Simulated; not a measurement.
# AlSiH (triplet): correlated methods under varied settings at angle Si1–Al2–H3 = 123.0°

Aim: run AlSiH (triplet) at one geometry under a spread of methods and options, and see what each costs and gives.

The runs use an electronic-structure code, Gaussian basis; the settings change from run to run.

14 further runs of the same task are left out: 1 for a mislabelled method, 11 that didn't finish, 2 set aside as unsound or not needed.

## (1) The geometry

The geometry derives from a PBE0/def2-TZVP stationary point (not a proven minimum). One angle is set to the value named; bond lengths are kept.

3 atoms, charge 0, spin multiplicity 3.

Atoms are counted from 1 here; the program's logs count them from 0.

Bond lengths: Si1–Al2 2.333 Å, Al2–H3 1.599 Å. Angles: Si1–Al2–H3 123.0°.

## (2) CCSDT on UHF/6-31G

The input, in.yaml:

```yaml
crystal:
  periodic: [false, false, false]
  atoms:
    - {symbol: Si, position_ang: [0.542051, 0.000000, 1.048846]}
    - {symbol: Al, position_ang: [-0.571384, 0.000000, -1.001844]}
    - {symbol: H, position_ang: [0.191529, 0.000000, -2.406955]}
basis:
  gaussian: {orbitals: 6-31G}
magnetization: {spin_polarized: true, initial_magnetization: 2}
correlation: {method: ccsdt, electrons: outside_noble_gas, diis_vectors: 1}
```

The run is started by

```console
$ dft run in.yaml --threads 1 --pin off --events-out ev --progress --plain --max-ram 2393MiB
```

The program printed, cut to the lines that bear on the results:

```text
Functional definition: HF
  name "HF"
  cite "Fock, Z. Phys. 61, 126 (1930) doi:10.1007/BF01340294"
  parent pbe
[...]
554 factors; integrals over basis functions are off by at most 8.0e-8 eV
[...]
mean field -14456.90607221 eV, -531.2814989109 hartree, gradient 1.6e-6 eV, S^2 2.624157; 10 other end points of the search recorded, 0 dependent functions left out
determinant -14456.90607221 eV, -531.2814989109 hartree, with singles and doubles -14459.06606977 eV, -531.3608773570 hartree
determinant -14456.82145789 eV, -531.2783893918 hartree, with singles and doubles -14459.09397511 eV, -531.3619028593 hartree
determinant -14456.90607221 eV, -531.2814989109 hartree, with singles and doubles -14459.09889321 eV, -531.3620835964 hartree
determinant -14456.82145789 eV, -531.2783893918 hartree, with singles and doubles -14459.11690539 eV, -531.3627455316 hartree
10 core orbitals not correlated: weight in the atoms' cores, before any rotation towards them, 1.000 or more for the frozen orbitals, at most 0.000 for the correlated occupied ones
reference -14456.82145789 eV, -531.2783893918 hartree; 5, 3 occupied and 13, 15 virtual orbitals, 554 factors
second order -1.42991097 eV of doubles, -0.00000000 eV of singles
cycle   1  -1.80673683 eV  change   -3.8e-1 eV  update   9.1e-2
[...]
cycle  67  -2.43101509 eV  change   -8.4e-8 eV  update   4.2e-7
Total energy: -14459.25247298 eV, -531.3677275487 hartree
```

Wall time 4.9 s (1 thread of Arm Neoverse V1, shared host).

From the report: ⟨S²⟩ of the determinant 2.270 (pure triplet: 2.00); correlation -2.4310 eV; T1 0.103; largest double amplitude 0.16.

## (3) HF/STO-3G

Edit in.yaml of step 2 so:

```diff
@@ -7,4 +7,6 @@
 basis:
-  gaussian: {orbitals: 6-31G}
+  gaussian: {orbitals: STO-3G}
 magnetization: {spin_polarized: true, initial_magnetization: 2}
-correlation: {method: ccsdt, electrons: outside_noble_gas, diis_vectors: 1}
+hamiltonian: {xc: hf}
+scf: {lower_state_search: off}
+output: {forces: true, orbitals: {seedname: orbitals}}
```

The command is unchanged.

The program printed, cut to the lines that bear on the results:

```text
Functional definition: HF
  name "HF"
  cite "Fock, Z. Phys. 61, 126 (1930) doi:10.1007/BF01340294"
  parent pbe
[...]
197 factors; integrals over basis functions are off by at most 5.1e-5 eV
[...]
mean field -14286.55231222 eV, -525.0211137010 hartree, gradient 7.4e-6 eV, S^2 2.211169; 0 other end points of the search recorded, 0 dependent functions left out
[...]
reference -14286.55231222 eV, -525.0211137010 hartree; 15, 13 occupied and 4, 6 virtual orbitals, 197 factors
Total energy: -14286.55231222 eV, -525.0211137010 hartree
Atom 0 at     0.542051     0.000000     1.048846 Å, force    -0.366530     0.000000    -0.807563 eV/Å
Atom 1 at    -0.571384     0.000000    -1.001844 Å, force     1.139164     0.000000    -0.808832 eV/Å
Atom 2 at     0.191529     0.000000    -2.406955 Å, force    -0.772634    -0.000000     1.616395 eV/Å
Dipole moment:    -0.305913    -0.000000    -0.019000 e Å
Checks for a lower state left out: stability, starts, cluster_reference, orbital_swaps, neighbouring_geometries, increment
```

It took 0.12 s on 1 thread of Arm Neoverse V1, shared host.

From the report: ⟨S²⟩ of the determinant 2.211 (pure triplet: 2.00).

## (4) NEVPT4(SD)(4,4)/6-31G

The input, in.yaml:

```yaml
crystal:
  periodic: [false, false, false]
  atoms:
    - {symbol: Si, position_ang: [0.542051, 0.000000, 1.048846]}
    - {symbol: Al, position_ang: [-0.571384, 0.000000, -1.001844]}
    - {symbol: H, position_ang: [0.191529, 0.000000, -2.406955]}
basis:
  gaussian: {orbitals: 6-31G}
magnetization: {spin_polarized: false, initial_magnetization: 2}
correlation: {method: fic_nevpt4_sd, electrons: valence, active_space: {window: {electrons: 4, orbitals: 4}, states: [{multiplicity: 3, weights: [1, 1]}]}}
```

Same command.

The program printed, cut to the lines that bear on the results:

```text
Functional definition: HF
  name "HF"
  cite "Fock, Z. Phys. 61, 126 (1930) doi:10.1007/BF01340294"
  parent pbe
[...]
554 factors; integrals over basis functions are off by at most 8.0e-8 eV
[...]
mean field -14456.63104680 eV, -531.2713919134 hartree, gradient 2.4e-6 eV, S^2 2.000000; 5 other end points of the search recorded, 0 dependent functions left out
reference -14456.63104680 eV, -531.2713919134 hartree; 15, 13 occupied and 13, 15 virtual orbitals, 554 factors
state -14457.26084065 eV, -531.2945364106 hartree
state -14456.03481558 eV, -531.2494808201 hartree
state -14457.26084065 eV, -531.2945364106 hartree; corrected -14459.04614399 eV, -531.3601450980 hartree
state -14456.03481558 eV, -531.2494808201 hartree; corrected -14457.81386061 eV, -531.3148595194 hartree
Total energy: -14458.43000230 eV, -531.3375023087 hartree
```

It took 1.1 s on 1 thread of Arm Neoverse V1, shared host.

From the report: 18 determinants; active occupations (of the averaged states) 1.64, 1.00, 0.97, 0.39.

## (5) NEVPT2(4,10)/6-31G

Edit in.yaml of step 4 so:

```diff
@@ -9,2 +9,3 @@
 magnetization: {spin_polarized: false, initial_magnetization: 2}
-correlation: {method: fic_nevpt4_sd, electrons: valence, active_space: {window: {electrons: 4, orbitals: 4}, states: [{multiplicity: 3, weights: [1, 1]}]}}
+correlation: {method: sc_nevpt2, electrons: all, active_space: {window: {electrons: 4, orbitals: 10}}}
+accuracy: high
```

Launched as before.

The program printed:

```text
Functional definition: HF
  name "HF"
  cite "Fock, Z. Phys. 61, 126 (1930) doi:10.1007/BF01340294"
  parent pbe
  exchange = exact_x
  correlation = 0
584 factors; integrals over basis functions are off by at most 3.2e-9 eV
mean field evaluation 1: about -14456.2143 eV, gradient 6.2e0 eV
mean field evaluation 2: about -14456.2181 eV, gradient 6.2e0 eV
mean field evaluation 4: about -14456.6161 eV, gradient 7.0e-1 eV
mean field evaluation 8: about -14456.6310 eV, gradient 2.2e-2 eV
mean field evaluation 16: about -14454.7138 eV, gradient 7.2e0 eV
mean field evaluation 32: about -14456.6288 eV, gradient 1.9e-1 eV
mean field -14456.63104683 eV, -531.2713919144 hartree, gradient 2.7e-8 eV, S^2 2.000000; 5 other end points of the search recorded, 0 dependent functions left out
reference -14456.63104683 eV, -531.2713919144 hartree; 15, 13 occupied and 13, 15 virtual orbitals, 584 factors
state -14457.82545817 eV, -531.3152857216 hartree
state -14457.82545817 eV, -531.3152857216 hartree; corrected -14458.98988811 eV, -531.3580777326 hartree
Total energy: -14458.98988811 eV, -531.3580777326 hartree
```

Run time: 8.5 s. Hardware: 1 thread of Arm Neoverse V1, shared host.

From the report: 1,008 determinants; active occupations 1.86, 0.99, 0.98, 0.13, 0.03, 0.01, 0.00, 0.00, 0.00, 0.00.

## (6) CCSDT(Q) on UHF/cc-pVDZ

The input, in.yaml:

```yaml
crystal:
  periodic: [false, false, false]
  atoms:
    - {symbol: Si, position_ang: [0.542051, 0.000000, 1.048846]}
    - {symbol: Al, position_ang: [-0.571384, 0.000000, -1.001844]}
    - {symbol: H, position_ang: [0.191529, 0.000000, -2.406955]}
basis:
  gaussian: {orbitals: cc-pVDZ}
magnetization: {spin_polarized: true, initial_magnetization: 2}
correlation: {method: ccsdt_q, electrons: valence}
scf: {lower_state_search: light}
output: {forces: true}
```

Same command.

The program printed, cut to the lines that bear on the results:

```text
Functional definition: HF
  name "HF"
  cite "Fock, Z. Phys. 61, 126 (1930) doi:10.1007/BF01340294"
  parent pbe
[...]
763 factors; integrals over basis functions are off by at most 1.5e-7 eV
[...]
mean field -14458.60027828 eV, -531.3437598355 hartree, gradient 5.1e-6 eV, S^2 2.378330; 16 other end points of the search recorded, 0 dependent functions left out
determinant -14458.60027828 eV, -531.3437598355 hartree, with singles and doubles -14462.47512824 eV, -531.4861579452 hartree
determinant -14458.46217983 eV, -531.3386848113 hartree, with singles and doubles -14462.44508399 eV, -531.4850538393 hartree
determinant -14457.54036710 eV, -531.3048088181 hartree, with singles and doubles -14461.02241899 eV, -531.4327718650 hartree
determinant -14457.41313971 eV, -531.3001332978 hartree, with singles and doubles -14461.13784752 eV, -531.4370137849 hartree
[...]
10 core orbitals not correlated: weight in the atoms' cores, before any rotation towards them, 1.000 or more for the frozen orbitals, at most 0.000 for the correlated occupied ones
reference -14458.60027828 eV, -531.3437598355 hartree; 5, 3 occupied and 26, 28 virtual orbitals, 763 factors
second order -2.73900021 eV of doubles, -0.00000000 eV of singles
cycle   1  -3.34982408 eV  change   -6.1e-1 eV  update   1.0e-1
[...]
cycle  30  -4.17264745 eV  change   -2.0e-7 eV  update   2.3e-7
perturbative correction -0.02022553 eV, -0.0007432746 hartree
[...]
Total energy: -14462.79315126 eV, -531.4978450756 hartree
Atom 0 at     0.542051     0.000000     1.048846 Å, force     0.144038    -0.000000     0.752660 eV/Å
Atom 1 at    -0.571384     0.000000    -1.001844 Å, force     0.076140     0.000000    -0.446874 eV/Å
Atom 2 at     0.191529     0.000000    -2.406955 Å, force    -0.220178     0.000000    -0.305786 eV/Å
Dipole moment:    -0.214391     0.000000    -0.170108 e Å
```

It took 66 s on 1 thread of Arm Neoverse V1, shared host; peak memory 0.62 GiB.

From the report: ⟨S²⟩ of the determinant 2.378 (pure triplet: 2.00); correlation -4.1929 eV; T1 0.107; largest double amplitude 0.15.

## (7) All runs side by side

Where basis and cores are those of an earlier FCI/6-31G run (-14459.2620 eV), and the state is the same kind, the miss against it is given.

| level | correlated | functions | energy (eV) | from FCI (meV) | time |
| --- | --- | --- | --- | --- | --- |
| CCSDT on UHF/6-31G | outside noble gas | 28 | -14459.2525 | 9.5 | 4.9 s |
| HF/STO-3G |  | 19 | -14286.5523 |  | 0.12 s |
| NEVPT4(SD)(4,4)/6-31G (mean of several states) | valence | 28 | -14458.4300 |  | 1.1 s |
| NEVPT2(4,10)/6-31G | all | 28 | -14458.9899 |  | 8.5 s |
| CCSDT(Q) on UHF/cc-pVDZ | valence | 41 | -14462.7932 |  | 66 s |

## (8) Results

| quantity | value |
| --- | --- |
| runs | 5 |
| quickest | HF/STO-3G, 0.12 s |
| slowest | CCSDT(Q) on UHF/cc-pVDZ, 66 s |

Total energies in different bases, with other cores or another treatment of relativity can't be set against each other. CCSDT(Q) on UHF/cc-pVDZ took 550 times as long as HF/STO-3G; the jobs differ in more than the method.
